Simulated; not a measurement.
**PH₂+ (triplet): one geometry, many settings at a displaced geometry (v1)**

Aim: run PH₂+ (triplet) at one geometry under a spread of methods and options, and see what each costs and gives.

The runs use an electronic-structure code, Gaussian basis; the settings change from run to run.

18 further runs of the same task are left out: 5 that didn't finish, 13 set aside as unsound or not needed.

### 1 The system

The geometry is a PBE0/def2-TZVP stationary point (not a proven minimum) with its atoms shifted at random (size 0.040 Å).

3 atoms, charge 1, spin multiplicity 3.

Atoms are counted from 1 here; the program's logs count them from 0.

Bond lengths: P1–H2 1.418 Å, P1–H3 1.392 Å. Angles: H2–P1–H3 120.4°.

### 2 CASSCF(4,5)/cc-pVDZ

The input, in.yaml:

```yaml
crystal:
  periodic: [false, false, false]
  atoms:
    - {symbol: P, position_ang: [-0.001415, -0.042639, 0.001983]}
    - {symbol: H, position_ang: [-0.002248, 0.625484, -1.248888]}
    - {symbol: H, position_ang: [0.045716, 0.684794, 1.187935]}
basis:
  gaussian: {orbitals: cc-pVDZ}
total_charge: 1
magnetization: {spin_polarized: false, initial_magnetization: 2}
correlation: {active_space: {window: {electrons: 4, orbitals: 5}, states: [{multiplicity: 3, weights: [0.5, 1, 0.5]}], root: 0}}
output: {forces: true}
```

Started as:

```bash
dft run in.yaml --threads 1 --pin off --events-out ev --progress --plain --max-ram 2393MiB
```

Output:

```text
Functional definition: HF
  name "HF"
  cite "Fock, Z. Phys. 61, 126 (1930) doi:10.1007/BF01340294"
  parent pbe
  exchange = exact_x
  correlation = 0
500 factors; integrals over basis functions are off by at most 1.7e-7 eV
mean field evaluation 1: about -9292.9094 eV, gradient 7.4e0 eV
mean field evaluation 2: about -9292.9106 eV, gradient 7.4e0 eV
mean field evaluation 4: about -9293.3967 eV, gradient 5.0e-1 eV
mean field evaluation 8: about -9293.4003 eV, gradient 3.2e-4 eV
mean field -9293.40034951 eV, -341.5261635516 hartree, gradient 2.2e-6 eV, S^2 2.000000; 0 other end points of the search recorded, 0 dependent functions left out
reference -9293.40034951 eV, -341.5261635516 hartree; 9, 7 occupied and 19, 21 virtual orbitals, 500 factors
state -9293.51695327 eV, -341.5304486605 hartree
state -9288.26101323 eV, -341.3372964267 hartree
state -9286.53098964 eV, -341.2737192325 hartree
the calculation of the forces begins
Total energy: -9293.51695327 eV, -341.5304486605 hartree
Atom 0 at    -0.001415    -0.042639     0.001983 Å, force    -0.031457    -0.338980    -1.056200 eV/Å
Atom 1 at    -0.002248     0.625484    -1.248888 Å, force     0.000007    -0.143981     0.260390 eV/Å
Atom 2 at     0.045716     0.684794     1.187935 Å, force     0.031450     0.482961     0.795810 eV/Å
Dipole moment:     0.004096     0.128822    -0.015416 e Å
```

Run time: 2.1 s. Hardware: 1 thread of Intel Xeon at 2.50GHz, shared host.

From the report: 100 determinants; active occupations (of the averaged states) 1.47, 1.28, 1.15, 0.07, 0.02.

### 3 CASSCF(6,5)/cc-pVDZ

in.yaml: that of step 2 with these lines changed.

```diff
@@ -10,3 +10,4 @@
 magnetization: {spin_polarized: false, initial_magnetization: 2}
-correlation: {active_space: {window: {electrons: 4, orbitals: 5}, states: [{multiplicity: 3, weights: [0.5, 1, 0.5]}], root: 0}}
+correlation: {active_space: {window: {electrons: 6, orbitals: 5}, states: [{multiplicity: 3, weights: [0.5, 0.5]}], root: 1}}
+scf: {lower_state_search: off}
 output: {forces: true}
```

Launched as before.

Output (excerpt; [...] marks lines left out):

```text
Functional definition: HF
  name "HF"
  cite "Fock, Z. Phys. 61, 126 (1930) doi:10.1007/BF01340294"
  parent pbe
[...]
500 factors; integrals over basis functions are off by at most 1.7e-7 eV
[...]
mean field -9293.40034951 eV, -341.5261635516 hartree, gradient 2.2e-6 eV, S^2 2.000000; 0 other end points of the search recorded, 0 dependent functions left out
reference -9293.40034951 eV, -341.5261635516 hartree; 9, 7 occupied and 19, 21 virtual orbitals, 500 factors
state -9293.66876002 eV, -341.5360274557 hartree
state -9288.31536553 eV, -341.3392938369 hartree
[...]
Total energy: -9288.31536553 eV, -341.3392938369 hartree
Atom 0 at    -0.001415    -0.042639     0.001983 Å, force    -0.266913    -8.084892     0.445337 eV/Å
Atom 1 at    -0.002248     0.625484    -1.248888 Å, force     0.093508     4.012040    -2.286573 eV/Å
Atom 2 at     0.045716     0.684794     1.187935 Å, force     0.173405     4.072852     1.841236 eV/Å
Dipole moment:     0.016215     0.495400    -0.034712 e Å
Checks for a lower state left out: stability, starts, cluster_reference, orbital_swaps, neighbouring_geometries, increment
```

Run time: 1.8 s. Hardware: 1 thread of Intel Xeon at 2.50GHz, shared host.

From the report: 100 determinants; active occupations (of the averaged states) 1.99, 1.50, 1.47, 1.00, 0.04.

### 4 NEVPT4(SD)(4,3)/STO-3G

The input, in.yaml:

```yaml
crystal:
  periodic: [false, false, false]
  atoms:
    - {symbol: P, position_ang: [-0.001415, -0.042639, 0.001983]}
    - {symbol: H, position_ang: [-0.002248, 0.625484, -1.248888]}
    - {symbol: H, position_ang: [0.045716, 0.684794, 1.187935]}
basis:
  gaussian: {orbitals: STO-3G, fitting: {mean_field: def2-universal-jkfit}}
total_charge: 1
magnetization: {spin_polarized: false, initial_magnetization: 2}
correlation: {method: fic_nevpt4_sd, electrons: outside_noble_gas, active_space: {window: {electrons: 4, orbitals: 3}}}
scf: {lower_state_search: light}
```

The command is unchanged.

Output:

```text
Functional definition: HF
  name "HF"
  cite "Fock, Z. Phys. 61, 126 (1930) doi:10.1007/BF01340294"
  parent pbe
  exchange = exact_x
  correlation = 0
164 factors; integrals over basis functions are off by at most 8.1e-3 eV
mean field evaluation 1: about -9191.1308 eV, gradient 3.5e0 eV
mean field evaluation 2: about -9191.3184 eV, gradient 1.1e0 eV
mean field evaluation 4: about -9191.3357 eV, gradient 9.5e-5 eV
mean field -9191.33566216 eV, -337.7753554734 hartree, gradient 1.9e-6 eV, S^2 2.000000; 0 other end points of the search recorded, 0 dependent functions left out
reference -9191.33566216 eV, -337.7753554734 hartree; 9, 7 occupied and 2, 4 virtual orbitals, 164 factors
state -9191.33566216 eV, -337.7753554734 hartree
state -9191.33566216 eV, -337.7753554734 hartree; corrected -9192.33176313 eV, -337.8119615089 hartree
WARN: 1 active orbitals are nearly empty or full. The corrections depend on them more than the energy does, and are more stable in an active space without them
Total energy: -9192.33176313 eV, -337.8119615089 hartree
```

Wall time 0.71 s (1 thread of Intel Xeon at 2.50GHz, shared host).

From the report: 4 determinants; active occupations 2.00, 1.00, 1.00. The report marks this result as in doubt.

### 5 MP2 on ROHF/aug-cc-pVDZ

The input, in.yaml:

```yaml
crystal:
  periodic: [false, false, false]
  atoms:
    - {symbol: P, position_ang: [-0.001415, -0.042639, 0.001983]}
    - {symbol: H, position_ang: [-0.002248, 0.625484, -1.248888]}
    - {symbol: H, position_ang: [0.045716, 0.684794, 1.187935]}
basis:
  gaussian: {orbitals: aug-cc-pVDZ}
total_charge: 1
magnetization: {spin_polarized: false, initial_magnetization: 2}
correlation: {method: mp2, electrons: valence}
accuracy: high
output: {forces: true}
```

Launched as before.

Output (excerpt; [...] marks lines left out):

```text
Functional definition: HF
  name "HF"
  cite "Fock, Z. Phys. 61, 126 (1930) doi:10.1007/BF01340294"
  parent pbe
[...]
820 factors; integrals over basis functions are off by at most 3.6e-9 eV
[...]
mean field -9293.43628052 eV, -341.5274839918 hartree, gradient 1.5e-8 eV, S^2 2.000000; 0 other end points of the search recorded, 0 dependent functions left out
[...]
5 core orbitals not correlated: weight in the atoms' cores, before any rotation towards them, 1.000 or more for the frozen orbitals, at most 0.000 for the correlated occupied ones
reference -9293.43628052 eV, -341.5274839918 hartree; 4, 2 occupied and 36, 38 virtual orbitals, 820 factors
second order -2.25932375 eV of doubles, -0.04721403 eV of singles
[...]
Total energy: -9295.74281830 eV, -341.6122476916 hartree
Atom 0 at    -0.001415    -0.042639     0.001983 Å, force    -0.015430    -0.152723    -0.542561 eV/Å
Atom 1 at    -0.002248     0.625484    -1.248888 Å, force    -0.003366    -0.088108    -0.019384 eV/Å
Atom 2 at     0.045716     0.684794     1.187935 Å, force     0.018796     0.240832     0.561945 eV/Å
Dipole moment:     0.003090     0.095503    -0.008592 e Å
```

Run time: 3.6 s. Hardware: 1 thread of Intel Xeon at 2.50GHz, shared host.

### 6 BCCD on UHF/6-31G

The input, in.yaml:

```yaml
crystal:
  periodic: [false, false, false]
  atoms:
    - {symbol: P, position_ang: [-0.001415, -0.042639, 0.001983]}
    - {symbol: H, position_ang: [-0.002248, 0.625484, -1.248888]}
    - {symbol: H, position_ang: [0.045716, 0.684794, 1.187935]}
basis:
  gaussian: {orbitals: 6-31G}
total_charge: 1
magnetization: {spin_polarized: true, initial_magnetization: 2}
correlation: {method: bccd, electrons: outside_noble_gas}
accuracy: high
scf: {lower_state_search: light}
```

Same command.

Output (excerpt; [...] marks lines left out):

```text
Functional definition: HF
  name "HF"
  cite "Fock, Z. Phys. 61, 126 (1930) doi:10.1007/BF01340294"
  parent pbe
[...]
342 factors; integrals over basis functions are off by at most 3.9e-9 eV
[...]
mean field -9291.95077691 eV, -341.4728927412 hartree, gradient 1.3e-8 eV, S^2 2.006933; 0 other end points of the search recorded, 0 dependent functions left out
5 core orbitals not correlated: weight in the atoms' cores, before any rotation towards them, 1.000 or more for the frozen orbitals, at most 0.000 for the correlated occupied ones
reference -9291.95077691 eV, -341.4728927412 hartree; 4, 2 occupied and 8, 10 virtual orbitals, 342 factors
second order -0.96645762 eV of doubles, -0.00000000 eV of singles
cycle   1  -1.23128974 eV  change   -2.6e-1 eV  update   4.2e-2
[...]
cycle  22  -1.37655039 eV  change  -3.6e-10 eV  update  2.2e-10
Total energy: -9293.32732730 eV, -341.5234800348 hartree
```

It took 1.6 s on 1 thread of Intel Xeon at 2.50GHz, shared host.

From the report: ⟨S²⟩ of the determinant 2.007 (pure triplet: 2.00); correlation -1.3766 eV; largest double amplitude 0.05.

### 7 HF/cc-pVDZ

The input, in.yaml:

```yaml
crystal:
  periodic: [false, false, false]
  atoms:
    - {symbol: P, position_ang: [-0.001415, -0.042639, 0.001983]}
    - {symbol: H, position_ang: [-0.002248, 0.625484, -1.248888]}
    - {symbol: H, position_ang: [0.045716, 0.684794, 1.187935]}
basis:
  gaussian: {orbitals: cc-pVDZ}
total_charge: 1
magnetization: {spin_polarized: false, initial_magnetization: 2}
hamiltonian: {xc: hf}
accuracy: high
output: {orbitals: {seedname: orbitals}}
```

Same command.

Output:

```text
Functional definition: HF
  name "HF"
  cite "Fock, Z. Phys. 61, 126 (1930) doi:10.1007/BF01340294"
  parent pbe
  exchange = exact_x
  correlation = 0
544 factors; integrals over basis functions are off by at most 3.0e-9 eV
mean field evaluation 1: about -9292.9034 eV, gradient 7.4e0 eV
mean field evaluation 2: about -9292.9099 eV, gradient 7.4e0 eV
mean field evaluation 4: about -9293.3961 eV, gradient 5.0e-1 eV
mean field evaluation 8: about -9293.4003 eV, gradient 4.2e-4 eV
mean field -9293.40034954 eV, -341.5261635524 hartree, gradient 2.4e-8 eV, S^2 2.000000; 0 other end points of the search recorded, 0 dependent functions left out
reference -9293.40034954 eV, -341.5261635524 hartree; 9, 7 occupied and 19, 21 virtual orbitals, 544 factors
Total energy: -9293.40034954 eV, -341.5261635524 hartree
```

It took 1.2 s on 1 thread of Intel Xeon at 2.50GHz, shared host.

### 8 MRCISD+Q(2,4)/6-31++G**

in.yaml: that of step 7 with these lines changed.

```diff
@@ -7,7 +7,6 @@
 basis:
-  gaussian: {orbitals: cc-pVDZ}
+  gaussian: {orbitals: "6-31++G**", point_charges: [{charge: 1.00, position_ang: [4.533, 0.001, 0.999]}]}
 total_charge: 1
 magnetization: {spin_polarized: false, initial_magnetization: 2}
-hamiltonian: {xc: hf}
+correlation: {method: fic_mrcisd_q, electrons: outside_noble_gas, active_space: {window: {electrons: 2, orbitals: 4}}}
 accuracy: high
-output: {orbitals: {seedname: orbitals}}
```

Same command.

Output (excerpt; [...] marks lines left out):

```text
Functional definition: HF
  name "HF"
  cite "Fock, Z. Phys. 61, 126 (1930) doi:10.1007/BF01340294"
  parent pbe
[...]
602 factors; integrals over basis functions are off by at most 4.1e-9 eV
[...]
mean field -9289.92829363 eV, -341.3985678513 hartree, gradient 1.1e-8 eV, S^2 2.000000; 0 other end points of the search recorded, 0 dependent functions left out
reference -9289.92829363 eV, -341.3985678513 hartree; 9, 7 occupied and 26, 28 virtual orbitals, 602 factors
state -9290.02391038 eV, -341.4020817022 hartree
contracted CI cycle   1: correlation 0.00000000 eV, 0.0000000000 hartree, residual 1.27e1 eV
contracted CI cycle   2: correlation -2.45721838 eV, -0.0903011099 hartree, residual 2.19e0 eV
contracted CI cycle   3: correlation -2.55048134 eV, -0.0937284605 hartree, residual 5.97e-1 eV
contracted CI cycle   4: correlation -2.55790106 eV, -0.0940011300 hartree, residual 1.71e-1 eV
[...]
contracted CI cycle   6: correlation -2.55849614 eV, -0.0940229991 hartree, residual 2.30e-2 eV
contracted CI cycle   7: correlation -2.55850404 eV, -0.0940232893 hartree, residual 6.17e-3 eV
contracted CI cycle   8: correlation -2.55850459 eV, -0.0940233095 hartree, residual 1.31e-3 eV
contracted CI cycle   9: correlation -2.55850462 eV, -0.0940233107 hartree, residual 2.92e-4 eV
contracted CI cycle  10: correlation -2.55850462 eV, -0.0940233107 hartree, residual 9.24e-5 eV
contracted CI cycle  11: correlation -2.55850462 eV, -0.0940233107 hartree, residual 3.93e-5 eV
contracted CI cycle  12: correlation -2.55850462 eV, -0.0940233107 hartree, residual 1.40e-5 eV
contracted CI cycle  13: correlation -2.55850462 eV, -0.0940233107 hartree, residual 4.50e-6 eV
contracted CI cycle  14: correlation -2.55850462 eV, -0.0940233107 hartree, residual 1.30e-6 eV
state -9290.02391038 eV, -341.4020817022 hartree; corrected -9292.71835312 eV, -341.5011006466 hartree
Total energy: -9292.71835312 eV, -341.5011006466 hartree
```

Run time: 3.2 s. Hardware: 1 thread of Intel Xeon at 2.50GHz, shared host.

From the report: 16 determinants; active occupations 1.00, 1.00, 0.00, 0.00.

### 9 CCSD on ROHF/cc-pVTZ

The input, in.yaml:

```yaml
crystal:
  periodic: [false, false, false]
  atoms:
    - {symbol: P, position_ang: [-0.001415, -0.042639, 0.001983]}
    - {symbol: H, position_ang: [-0.002248, 0.625484, -1.248888]}
    - {symbol: H, position_ang: [0.045716, 0.684794, 1.187935]}
basis:
  gaussian: {orbitals: cc-pVTZ}
total_charge: 1
magnetization: {spin_polarized: false, initial_magnetization: 2}
correlation: {method: ccsd, electrons: valence}
```

The command is unchanged.

Output (excerpt; [...] marks lines left out):

```text
Functional definition: HF
  name "HF"
  cite "Fock, Z. Phys. 61, 126 (1930) doi:10.1007/BF01340294"
  parent pbe
[...]
340 factors; integrals over basis functions are off by at most 1.0e-3 eV
[...]
mean field -9293.78662827 eV, -341.5403590339 hartree, gradient 3.2e-6 eV, S^2 2.000000; 0 other end points of the search recorded, 0 dependent functions left out
5 core orbitals not correlated: weight in the atoms' cores, before any rotation towards them, 1.000 or more for the frozen orbitals, at most 0.000 for the correlated occupied ones
reference -9293.78662827 eV, -341.5403590339 hartree; 4, 2 occupied and 53, 55 virtual orbitals, 340 factors
second order -2.77723016 eV of doubles, -0.05104563 eV of singles
cycle   1  -3.27485536 eV  change   -4.5e-1 eV  update   5.0e-2
[...]
cycle  10  -3.45903089 eV  change   -3.1e-6 eV  update   4.3e-6
Total energy: -9297.24565915 eV, -341.6674760745 hartree
```

It took 3.9 s on 1 thread of Intel Xeon at 2.50GHz, shared host.

From the report: correlation -3.4590 eV; T1 0.022; largest double amplitude 0.04.

### 10 BCCD(T) on ROHF/cc-pVDZ

in.yaml: that of step 9 with these lines changed.

```diff
@@ -7,5 +7,7 @@
 basis:
-  gaussian: {orbitals: cc-pVTZ}
+  gaussian: {orbitals: cc-pVDZ}
 total_charge: 1
 magnetization: {spin_polarized: false, initial_magnetization: 2}
-correlation: {method: ccsd, electrons: valence}
+correlation: {method: bccd_t, electrons: outside_noble_gas}
+scf: {lower_state_search: off}
+output: {forces: true}
```

Launched as before.

Output (excerpt; [...] marks lines left out):

```text
Functional definition: HF
  name "HF"
  cite "Fock, Z. Phys. 61, 126 (1930) doi:10.1007/BF01340294"
  parent pbe
[...]
281 factors; integrals over basis functions are off by at most 1.2e-3 eV
[...]
mean field -9293.40033177 eV, -341.5261628996 hartree, gradient 2.4e-6 eV, S^2 2.000000; 0 other end points of the search recorded, 0 dependent functions left out
5 core orbitals not correlated: weight in the atoms' cores, before any rotation towards them, 1.000 or more for the frozen orbitals, at most 0.000 for the correlated occupied ones
reference -9293.40033177 eV, -341.5261628996 hartree; 4, 2 occupied and 19, 21 virtual orbitals, 281 factors
second order -2.20288531 eV of doubles, -0.04691363 eV of singles
cycle   1  -2.70373378 eV  change   -4.5e-1 eV  update   4.8e-2
[...]
cycle  10  -2.86577127 eV  change    6.2e-7 eV  update   3.0e-6
perturbative correction -0.05878304 eV, -0.0021602370 hartree
[...]
Total energy: -9296.32488609 eV, -341.6336382884 hartree
Atom 0 at    -0.001415    -0.042639     0.001983 Å, force    -0.018640    -0.251663    -0.534100 eV/Å
Atom 1 at    -0.002248     0.625484    -1.248888 Å, force    -0.003618    -0.039876    -0.119900 eV/Å
Atom 2 at     0.045716     0.684794     1.187935 Å, force     0.022258     0.291539     0.654000 eV/Å
Dipole moment:     0.003521     0.108317    -0.008860 e Å
Checks for a lower state left out: starts, cluster_reference, orbital_swaps, neighbouring_geometries, increment
```

Run time: 2.7 s. Hardware: 1 thread of Intel Xeon at 2.50GHz, shared host.

From the report: correlation -2.9246 eV; largest double amplitude 0.04.

### 11 All runs side by side

Where basis and cores are those of an earlier FCI/cc-pVDZ run (-9296.3428 eV), and the state is the same kind, the miss against it is given. † marks a result that the program doubts.

| level | correlated | functions | energy (eV) | from FCI (meV) | time |
| --- | --- | --- | --- | --- | --- |
| CASSCF(4,5)/cc-pVDZ (lowest root of an average) |  | 28 | -9293.5170 |  | 2.1 s |
| CASSCF(6,5)/cc-pVDZ (excited root 1 of an average) |  | 28 | -9288.3154 |  | 1.8 s |
| NEVPT4(SD)(4,3)/STO-3G † | outside noble gas | 11 | -9192.3318 |  | 0.71 s |
| MP2 on ROHF/aug-cc-pVDZ | valence | 45 | -9295.7428 |  | 3.6 s |
| BCCD on UHF/6-31G | outside noble gas | 17 | -9293.3273 |  | 1.6 s |
| HF/cc-pVDZ |  | 28 | -9293.4003 | 2942.4 | 1.2 s |
| MRCISD+Q(2,4)/6-31++G** (beside a point charge) | outside noble gas | 35 | -9292.7184 |  | 3.2 s |
| CCSD on ROHF/cc-pVTZ | valence | 62 | -9297.2457 |  | 3.9 s |
| BCCD(T) on ROHF/cc-pVDZ | outside noble gas | 28 | -9296.3249 | 17.9 | 2.7 s |

### 12 Results

| quantity | value |
| --- | --- |
| runs | 9 |
| quickest | NEVPT4(SD)(4,3)/STO-3G †, 0.71 s |
| slowest | CCSD on ROHF/cc-pVTZ, 3.9 s |

What this shows: Total energies in different bases, with other cores or another treatment of relativity can't be set against each other. CCSD on ROHF/cc-pVTZ took 5 times as long as NEVPT4(SD)(4,3)/STO-3G †; the jobs differ in more than the method. Hartree-Fock, CASSCF and CASCI lack dynamic correlation by design.
